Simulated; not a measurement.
# SiHO (doublet): one geometry, many settings at a displaced geometry (v1)

What do other methods and options give for SiHO (doublet) at this geometry, and how long do they take?

The runs use an electronic-structure code, Gaussian basis; the settings change from run to run.

30 further runs of the same task are left out: 9 for a known fault of the program, 6 that didn't finish, 15 set aside as unsound or not needed.

## 1. The system

The geometry is a PBE0/def2-TZVP stationary point (not a proven minimum) with its atoms shifted at random (size 0.040 Å).

3 atoms, charge 0, spin multiplicity 2.

Atoms are counted from 1 here; the program's logs count them from 0.

Bond lengths: Si1–O2 1.532 Å, Si1–H3 1.533 Å. Angles: O2–Si1–H3 117.0°.

Geometry (Å):

```xyz
3
charge 0, multiplicity 2
Si   -0.00076   -0.09683    0.51992
O    -0.00159    0.09629   -0.99976
H     0.04637    1.16958    1.38220
```

## 2. CCSDT(Q)/B on UHF/cc-pVDZ

File in.yaml:

```yaml
crystal:
  periodic: [false, false, false]
  atoms:
    - {symbol: Si, position_ang: [-0.000758, -0.096827, 0.519925]}
    - {symbol: O, position_ang: [-0.001591, 0.096289, -0.999759]}
    - {symbol: H, position_ang: [0.046373, 1.169576, 1.382205]}
basis:
  gaussian: {orbitals: cc-pVDZ, point_charges: [{charge: -1.00, position_ang: [3.856, 0.820, 0.847]}]}
magnetization: {spin_polarized: true, initial_magnetization: 1}
correlation: {method: ccsdt_q_b, electrons: valence, diis_vectors: 12}
```

Command:

```bash
> dft run in.yaml --threads 1 --pin off --events-out ev --progress --plain --max-ram 2393MiB
```

Log:

```text
Functional definition: HF
  name "HF"
  cite "Fock, Z. Phys. 61, 126 (1930) doi:10.1007/BF01340294"
  parent pbe
  exchange = exact_x
  correlation = 0
655 factors; integrals over basis functions are off by at most 1.5e-7 eV
mean field evaluation 1: about -9909.1750 eV, gradient 3.2e1 eV
mean field evaluation 2: about -9909.1794 eV, gradient 3.2e1 eV
mean field evaluation 4: about -9913.8019 eV, gradient 2.3e0 eV
mean field evaluation 8: about -9913.8918 eV, gradient 3.6e-2 eV
mean field evaluation 16: about -9913.7956 eV, gradient 2.3e0 eV
mean field evaluation 32: about -9913.8507 eV, gradient 1.0e0 eV
mean field evaluation 64: about -9911.8875 eV, gradient 2.1e-4 eV
mean field evaluation 96: about -9910.3879 eV, gradient 1.2e1 eV
mean field evaluation 128: about -9910.4137 eV, gradient 3.3e-1 eV
mean field evaluation 160: about -9912.1760 eV, gradient 5.0e0 eV
mean field evaluation 192: about -9910.2731 eV, gradient 2.5e0 eV
mean field evaluation 224: about -9909.8505 eV, gradient 1.7e0 eV
mean field evaluation 256: about -9910.3931 eV, gradient 4.1e0 eV
mean field evaluation 288: about -9909.6794 eV, gradient 9.0e0 eV
mean field -9913.89181952 eV, -364.3288044902 hartree, gradient 3.9e-6 eV, S^2 0.782307; 9 other end points of the search recorded, 0 dependent functions left out
determinant -9913.89181952 eV, -364.3288044902 hartree, with singles and doubles -9921.57721460 eV, -364.6112375499 hartree
determinant -9911.88745613 eV, -364.2551454942 hartree, with singles and doubles -9918.55547409 eV, -364.5001906343 hartree
determinant -9911.73201109 eV, -364.2494329942 hartree, with singles and doubles -9918.42164904 eV, -364.4952726547 hartree
determinant -9910.96234670 eV, -364.2211483497 hartree, with singles and doubles -9918.25560510 eV, -364.4891706522 hartree
determinant -9910.43611427 eV, -364.2018096646 hartree, with singles and doubles -9918.50085288 eV, -364.4981833419 hartree
6 core orbitals not correlated: weight in the atoms' cores, before any rotation towards them, 1.000 or more for the frozen orbitals, at most 0.000 for the correlated occupied ones
reference -9913.89181952 eV, -364.3288044902 hartree; 6, 5 occupied and 25, 26 virtual orbitals, 655 factors
second order -7.35755743 eV of doubles, -0.00000000 eV of singles
cycle   1  -7.20828307 eV  change    1.5e-1 eV  update   1.4e-1
cycle   2  -7.64475921 eV  change   -4.4e-1 eV  update   9.2e-2
cycle   3  -7.98908287 eV  change   -3.4e-1 eV  update   3.9e-2
cycle   4  -8.01800814 eV  change   -2.9e-2 eV  update   1.6e-2
cycle   5  -8.00502249 eV  change    1.3e-2 eV  update   8.1e-3
cycle   6  -8.00902974 eV  change   -4.0e-3 eV  update   4.5e-3
cycle   7  -8.01209656 eV  change   -3.1e-3 eV  update   2.0e-3
cycle   8  -8.01227131 eV  change   -1.7e-4 eV  update   1.2e-3
cycle   9  -8.01188149 eV  change    3.9e-4 eV  update   6.7e-4
cycle  10  -8.01169454 eV  change    1.9e-4 eV  update   3.3e-4
cycle  11  -8.01188129 eV  change   -1.9e-4 eV  update   1.9e-4
cycle  12  -8.01196047 eV  change   -7.9e-5 eV  update   1.0e-4
cycle  13  -8.01189894 eV  change    6.2e-5 eV  update   5.9e-5
cycle  14  -8.01191178 eV  change   -1.3e-5 eV  update   3.2e-5
cycle  15  -8.01191174 eV  change    3.7e-8 eV  update   1.9e-5
cycle  16  -8.01190639 eV  change    5.4e-6 eV  update   1.0e-5
cycle  17  -8.01191248 eV  change   -6.1e-6 eV  update   4.5e-6
cycle  18  -8.01191533 eV  change   -2.9e-6 eV  update   2.4e-6
cycle  19  -8.01191422 eV  change    1.1e-6 eV  update   1.4e-6
cycle  20  -8.01191330 eV  change    9.2e-7 eV  update   7.7e-7
cycle  21  -8.01191266 eV  change    6.4e-7 eV  update   4.8e-7
perturbative correction -0.03164046 eV, -0.0011627654 hartree
Total energy: -9921.93537264 eV, -364.6243996153 hartree
```

Wall time 11 s (1 thread of Intel Xeon 6975P-C, shared host); peak memory 0.27 GiB.

From the report: ⟨S²⟩ of the determinant 0.782 (pure doublet: 0.75); correlation -8.0436 eV; T1 0.033; largest double amplitude 0.09.

## 3. CCSD(T) on ROHF/cc-pVDZ

File in.yaml:

```yaml
crystal:
  periodic: [false, false, false]
  atoms:
    - {symbol: Si, position_ang: [-0.000758, -0.096827, 0.519925]}
    - {symbol: O, position_ang: [-0.001591, 0.096289, -0.999759]}
    - {symbol: H, position_ang: [0.046373, 1.169576, 1.382205]}
basis:
  gaussian: {orbitals: cc-pVDZ, point_charges: [{charge: -1.00, position_ang: [4.907, -0.880, -0.425]}]}
magnetization: {spin_polarized: false, initial_magnetization: 1}
correlation: {method: ccsd_t, electrons: all}
accuracy: high
scf: {lower_state_search: full}
output: {forces: true}
```

The command is unchanged.

Log:

```text
Functional definition: HF
  name "HF"
  cite "Fock, Z. Phys. 61, 126 (1930) doi:10.1007/BF01340294"
  parent pbe
  exchange = exact_x
  correlation = 0
727 factors; integrals over basis functions are off by at most 3.6e-9 eV
mean field evaluation 1: about -9908.8491 eV, gradient 4.3e1 eV
mean field evaluation 2: about -9908.8596 eV, gradient 4.3e1 eV
mean field evaluation 4: about -9913.3090 eV, gradient 5.1e0 eV
mean field evaluation 8: about -9913.4540 eV, gradient 5.6e-1 eV
mean field evaluation 16: about -9913.4608 eV, gradient 3.6e-7 eV
mean field evaluation 32: about -9913.3198 eV, gradient 1.5e0 eV
mean field evaluation 64: about -9911.0389 eV, gradient 2.8e1 eV
mean field evaluation 96: about -9913.4572 eV, gradient 6.3e-1 eV
mean field evaluation 128: about -9913.2078 eV, gradient 3.8e0 eV
mean field evaluation 160: about -9911.1587 eV, gradient 9.3e0 eV
mean field evaluation 192: about -9912.4703 eV, gradient 1.2e1 eV
mean field evaluation 224: about -9911.5617 eV, gradient 1.1e-1 eV
mean field -9913.46075422 eV, -364.3129631326 hartree, gradient 2.1e-8 eV, S^2 0.750000; 10 other end points of the search recorded, 0 dependent functions left out
mean field evaluation 256: about -9911.4219 eV, gradient 7.6e0 eV
determinant -9913.46075422 eV, -364.3129631326 hartree, with singles and doubles -9921.55093474 eV, -364.6102717830 hartree
determinant -9911.57399299 eV, -364.2436259364 hartree, with singles and doubles -9918.57960064 eV, -364.5010772687 hartree
reference -9913.46075422 eV, -364.3129631326 hartree; 12, 11 occupied and 25, 26 virtual orbitals, 727 factors
second order -7.77393586 eV of doubles, -0.06318002 eV of singles
cycle   1  -8.09221919 eV  change   -2.0e-3 eV  update   4.1e-3
cycle   2  -8.09475507 eV  change   -2.5e-3 eV  update   3.4e-3
cycle   3  -8.09497522 eV  change   -2.2e-4 eV  update   2.0e-3
cycle   4  -8.09609367 eV  change   -1.1e-3 eV  update   6.7e-4
cycle   5  -8.09651358 eV  change   -4.2e-4 eV  update   2.6e-4
cycle   6  -8.09700353 eV  change   -4.9e-4 eV  update   7.2e-5
cycle   7  -8.09703891 eV  change   -3.5e-5 eV  update   3.6e-5
cycle   8  -8.09702380 eV  change    1.5e-5 eV  update   1.7e-5
cycle   9  -8.09701362 eV  change    1.0e-5 eV  update   6.9e-6
cycle  10  -8.09701522 eV  change   -1.6e-6 eV  update   4.1e-6
cycle  11  -8.09701792 eV  change   -2.7e-6 eV  update   2.6e-6
cycle  12  -8.09701772 eV  change    1.9e-7 eV  update   1.1e-6
cycle  13  -8.09701732 eV  change    4.1e-7 eV  update   5.2e-7
cycle  14  -8.09701688 eV  change    4.3e-7 eV  update   2.9e-7
cycle  15  -8.09701683 eV  change    5.4e-8 eV  update   1.5e-7
cycle  16  -8.09701689 eV  change   -6.5e-8 eV  update   8.2e-8
cycle  17  -8.09701701 eV  change   -1.2e-7 eV  update   5.4e-8
cycle  18  -8.09701611 eV  change    9.0e-7 eV  update   1.7e-7
cycle  19  -8.09701618 eV  change   -7.3e-8 eV  update   7.6e-8
cycle  20  -8.09701610 eV  change    8.1e-8 eV  update   3.7e-8
cycle  21  -8.09701608 eV  change    2.1e-8 eV  update   1.9e-8
cycle  22  -8.09701608 eV  change    1.7e-9 eV  update   9.7e-9
cycle  23  -8.09701608 eV  change    3.4e-9 eV  update   4.3e-9
cycle  24  -8.09701607 eV  change    2.2e-9 eV  update   2.3e-9
perturbative correction -0.32533360 eV, -0.0119557893 hartree
the calculation of the forces begins
Total energy: -9921.88310390 eV, -364.6224787743 hartree
Atom 0 at    -0.000758    -0.096827     0.519925 Å, force     0.235352    -0.261713     1.929844 eV/Å
Atom 1 at    -0.001591     0.096289    -0.999759 Å, force    -0.216929     0.218708    -2.143805 eV/Å
Atom 2 at     0.046373     1.169576     1.382205 Å, force     0.026762     0.037750     0.135047 eV/Å
Dipole moment:     0.113005    -0.072564     0.554864 e Å
```

Run time: 11 s. Hardware: 1 thread of Intel Xeon 6975P-C, shared host.

From the report: correlation -8.4223 eV; T1 0.031; largest double amplitude 0.08.

## 4. BCCD on UHF/6-31G

File in.yaml:

```yaml
crystal:
  periodic: [false, false, false]
  atoms:
    - {symbol: Si, position_ang: [-0.000758, -0.096827, 0.519925]}
    - {symbol: O, position_ang: [-0.001591, 0.096289, -0.999759]}
    - {symbol: H, position_ang: [0.046373, 1.169576, 1.382205]}
basis:
  gaussian: {orbitals: 6-31G}
magnetization: {spin_polarized: true, initial_magnetization: 1}
correlation: {method: bccd, electrons: valence}
scf: {omitted_lower_state_checks: [cluster_reference]}
```

Same command.

Log:

```text
Functional definition: HF
  name "HF"
  cite "Fock, Z. Phys. 61, 126 (1930) doi:10.1007/BF01340294"
  parent pbe
  exchange = exact_x
  correlation = 0
these checks for a lower state are left out or cut short: cluster_reference
248 factors; integrals over basis functions are off by at most 2.1e-4 eV
mean field evaluation 1: about -9906.0100 eV, gradient 3.1e1 eV
mean field evaluation 2: about -9906.0150 eV, gradient 3.1e1 eV
mean field evaluation 4: about -9910.6800 eV, gradient 1.8e0 eV
mean field evaluation 8: about -9910.7460 eV, gradient 2.2e-1 eV
mean field evaluation 16: about -9906.9208 eV, gradient 1.7e1 eV
mean field evaluation 32: about -9909.5568 eV, gradient 7.7e0 eV
mean field evaluation 64: about -9908.8725 eV, gradient 3.0e-1 eV
mean field evaluation 96: about -9910.7608 eV, gradient 3.5e-2 eV
mean field -9910.76140460 eV, -364.2137638635 hartree, gradient 9.4e-6 eV, S^2 0.792974; 10 other end points of the search recorded, 0 dependent functions left out
6 core orbitals not correlated: weight in the atoms' cores, before any rotation towards them, 1.000 or more for the frozen orbitals, at most 0.000 for the correlated occupied ones
reference -9910.76140460 eV, -364.2137638635 hartree; 6, 5 occupied and 12, 13 virtual orbitals, 248 factors
second order -5.01973755 eV of doubles, -0.00000000 eV of singles
cycle   1  -4.73602404 eV  change    2.8e-1 eV  update   1.3e-1
cycle   2  -5.08827812 eV  change   -3.5e-1 eV  update   6.8e-2
cycle   3  -5.23872815 eV  change   -1.5e-1 eV  update   4.3e-2
cycle   4  -5.24228521 eV  change   -3.6e-3 eV  update   2.4e-2
cycle   5  -5.21783692 eV  change    2.4e-2 eV  update   1.5e-2
cycle   6  -5.23153713 eV  change   -1.4e-2 eV  update   6.5e-3
cycle   7  -5.22270816 eV  change    8.8e-3 eV  update   3.1e-3
cycle   8  -5.22355634 eV  change   -8.5e-4 eV  update   1.6e-3
cycle   9  -5.22420856 eV  change   -6.5e-4 eV  update   8.3e-4
cycle  10  -5.22396576 eV  change    2.4e-4 eV  update   4.8e-4
cycle  11  -5.22421133 eV  change   -2.5e-4 eV  update   2.2e-4
cycle  12  -5.22427600 eV  change   -6.5e-5 eV  update   8.1e-5
cycle  13  -5.22425537 eV  change    2.1e-5 eV  update   2.7e-5
cycle  14  -5.22426911 eV  change   -1.4e-5 eV  update   1.1e-5
WARN: the results are in doubt because among natural orbitals full CI differs from the method by -0.241 eV
Total energy: -9915.98567371 eV, -364.4057522122 hartree
In doubt: among natural orbitals full CI differs from the method by -0.241 eV
Checks for a lower state left out: cluster_reference
```

Wall time 0.51 s (1 thread of Intel Xeon 6975P-C, shared host).

From the report: ⟨S²⟩ of the determinant 0.793 (pure doublet: 0.75); correlation -5.2243 eV; largest double amplitude 0.10. Mind the lines of doubt at the end of the log.

(Continued in part 2 of 2.)
